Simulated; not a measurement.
An input meant for BP2 (charge 0, doublet).

```yaml
crystal:
  periodic: [false, false, false]
  atoms:
    - {symbol: B, position_ang: [0.000096, -0.002264, -0.002402]}
    - {symbol: P, position_ang: [-0.411168, -0.783064, 0.844871]}
    - {symbol: P, position_ang: [0.352342, 0.673455, -0.842469]}
basis:
  gaussian: {orbitals: def2-TZVP, final_grid: {core_spheres: 20, valence_spheres: 16, degree: 47}}
magnetization: {spin_polarized: true, initial_magnetization: 1}
hamiltonian: {xc: {name: PBE0}}
output: {forces: true}
```

```sh
$ dft run in.yaml --threads 4 --pin off --events-out ev --progress --plain --max-ram 3916MiB
```

It prints (some lines left out):

```
Functional definition: PBE0
  name "PBE0"
  cite "Adamo & Barone, J. Chem. Phys. 110, 6158 (1999) doi:10.1063/1.478522"
  cite "Perdew, Burke & Ernzerhof, Phys. Rev. Lett. 77, 3865 (1996) doi:10.1103/PhysRevLett.77.3865"
  parent pbe
  parameter a = 0.25
  parameter kappa = 0.804
  parameter beta = 0.06672455060314922
  exchange = (1 - a)*pbe_x(kappa = kappa, mu = beta*pi^2/3) + a*exact_x
  correlation = pbe_c(beta = beta)
733 factors; their error is unknown
mean field evaluation 1: about -19201.9543 eV, gradient 6.4e1 eV
mean field evaluation 2: about -19160.5162 eV, gradient 9.3e1 eV
mean field evaluation 4: about -19217.9629 eV, gradient 1.5e1 eV
mean field evaluation 8: about -19219.2240 eV, gradient 1.1e-1 eV
mean field evaluation 16: about -19219.2426 eV, gradient 3.5e-4 eV
mean field evaluation 32: about -19219.2371 eV, gradient 5.2e-2 eV
mean field -19219.24262609 eV, -706.2941392382 hartree, gradient 8.6e-6 eV, S^2 0.759912; 3 other end points of the search recorded, 0 dependent functions left out
the calculation of the forces begins
reference -19219.24264678 eV, -706.2941399988 hartree; 18, 17 occupied and 87, 88 virtual orbitals, 733 factors
Total energy: -19219.24264678 eV, -706.2941399988 hartree
Atom 0 at     0.000096    -0.002264    -0.002402 Å, force    -6.319361   -12.528779    21.740722 eV/Å
Atom 1 at    -0.411168    -0.783064     0.844871 Å, force   -17.736769   -33.648336    36.120763 eV/Å
Atom 2 at     0.352342     0.673455    -0.842469 Å, force    24.056130    46.177115   -57.861485 eV/Å
Dipole moment:    -0.010671    -0.023054     0.067863 e Å
```

(1) What is wrong with this run?

Answers

(1) The geometry is squeezed to about two thirds of its size. The calculation finished and met its thresholds. The result belongs to that input, not to the species as meant.

Run time: the calculation behind this (3 atoms in its input) took 5.5 s on 4 threads of Arm Neoverse V1. The host was shared with other jobs. The program was a development build.
